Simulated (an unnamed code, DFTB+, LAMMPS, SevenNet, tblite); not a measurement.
**Ladder of methods for the LO phonon frequency at L of diamond**

Reference value: 1241 cm⁻¹ (measured, temperature not stated, no zero-point or thermal correction, sources range from 1234 to 1254; as tabulated in Yang et al. (2021), arXiv:2106.07201).

Q: What do LCBOP C.lcbop, DFTB cp2k-nonscc, GFN2-xTB, SevenNet-l3i5, LDA, PBE, PBE-D3(BJ), r²SCAN give, and how far is each from the reference?

A: 
```json
[
 {"level (code)": "LCBOP C.lcbop (LAMMPS)", "value (cm⁻¹)": "1324", "cell (Å³/atom)": "5.66", "difference (%)": "+6.7"},
 {"level (code)": "DFTB cp2k-nonscc (DFTB+)", "value (cm⁻¹)": "1274", "cell (Å³/atom)": "5.68", "difference (%)": "+2.7"},
 {"level (code)": "GFN2-xTB (tblite)", "value (cm⁻¹)": "1203", "cell (Å³/atom)": "5.54", "difference (%)": "-3.1"},
 {"level (code)": "SevenNet-l3i5 (SevenNet)", "value (cm⁻¹)": "1386", "cell (Å³/atom)": "5.69", "difference (%)": "+11.7"},
 {"level (code)": "LDA (unnamed code)", "value (cm⁻¹)": "1266", "cell (Å³/atom)": "5.51", "difference (%)": "+2.0"},
 {"level (code)": "PBE (unnamed code)", "value (cm⁻¹)": "1246", "cell (Å³/atom)": "5.70", "difference (%)": "+0.4"},
 {"level (code)": "PBE-D3(BJ) (unnamed code)", "value (cm⁻¹)": "1255", "cell (Å³/atom)": "5.63", "difference (%)": "+1.1"},
 {"level (code)": "r²SCAN (unnamed code)", "value (cm⁻¹)": "1284", "cell (Å³/atom)": "5.64", "difference (%)": "+3.5"}
]
```

Nearest, and too close to rank with a margin of 3.0 % (twice that across the reference) picked here for doubts on the reference and the settings, and for temperature and zero-point motion: PBE (+0.4 %), PBE-D3(BJ) (+1.1 %), LDA (+2.0 %), DFTB cp2k-nonscc (+2.7 %), GFN2-xTB (-3.1 %). Farthest off: SevenNet-l3i5 (+11.7 %). Within 10 %: LCBOP C.lcbop, DFTB cp2k-nonscc, GFN2-xTB, LDA, PBE, PBE-D3(BJ), r²SCAN.

The measured value isn't corrected to a static lattice, so vibrations enter the comparison.  DFTB cp2k-nonscc: this tight-binding set is not self-consistent in the charges. GFN2-xTB: the method was fitted mainly to molecules. GFN2-xTB: the run uses a supercell at the zone centre in place of a k mesh. PBE-D3(BJ): the dispersion coefficients are held fixed in the derivatives. Each level is taken at its own relaxed cell. Cutoffs and k meshes differ between the levels. The unnamed code's density-functional and Hartree–Fock values are scalar-relativistic unless marked +SOC, with PAW data made under PBE.

Empirical potentials (LCBOP C.lcbop) are fitted to chosen data, which need not cover the solid at hand: agreement can be built in, and what lay outside the fit can be far off. Machine-learned potentials (SevenNet-l3i5) are trained on DFT data, which may include these solids.

Differences are worked out from the printed values.

The unnamed code is a first-principles code.
